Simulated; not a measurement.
Ge (diamond): measured values beside static-lattice DFT from the program (plane waves, PAW), each functional on its own relaxed cell.

Basis and source of the measured values:
- a, V: static lattice; 0 K; static lattice: zero-point anharmonic expansion removed; as given in Daniel Mejia-Rodriguez, S. B. Trickey, Physical review. B. (2018), arXiv:1807.09216
- gap: static lattice; measured zero-point renormalisation of 52 meV added back; as given in Anna Miglio, Véronique Brousseau-Couture, Emile Godbout et al., npj Computational Materials (2020), arXiv:2011.12765

| quantity | measured | LDA | PBE | PBE+D3(BJ) | PBEsol | r²SCAN | r²SCAN+D4 |
|---|---|---|---|---|---|---|---|
| a (Å) | ? | 5.622 | 5.762 | 5.700 | 5.676 | 5.672 | 5.654 |
| V (Å³/atom) | ? | 22.21 | 23.91 | 23.15 | 22.86 | 22.81 | 22.59 |
| gap (eV) | ? | 0.00 | 0.00 | 0.00 | 0.00 | 0.37 | 0.46 |

Question: Fill in the missing entries.

Answer: 
- a (Å), measured: 5.644
- V (Å³/atom), measured: 22.47
- gap (eV), measured: 0.79

Errors where the measurement is reduced to the static lattice: a: LDA -0.4 %, PBE 2.1 %, PBE+D3(BJ) 1.0 %, PBEsol 0.6 %, r²SCAN 0.5 %, r²SCAN+D4 0.2 %; V: LDA -1.2 %, PBE 6.4 %, PBE+D3(BJ) 3.0 %, PBEsol 1.7 %, r²SCAN 1.5 %, r²SCAN+D4 0.5 %; gap: LDA -100.0 %, PBE -100.0 %, PBE+D3(BJ) -100.0 %, PBEsol -100.0 %, r²SCAN -53.2 %, r²SCAN+D4 -41.7 %.

All cells were relaxed under the symmetry of their starts (and spin orders); stability against distortions was not tested throughout. Scalar-relativistic: spin–orbit coupling is off unless named, which matters more the heavier the elements.

Potentials: the earlier of the program's two PAW sets. The files were generated under PBE; for other functionals the program regenerates the frozen cores, and for LDA and PBEsol the local potential too.

The program is a plane-wave DFT code.
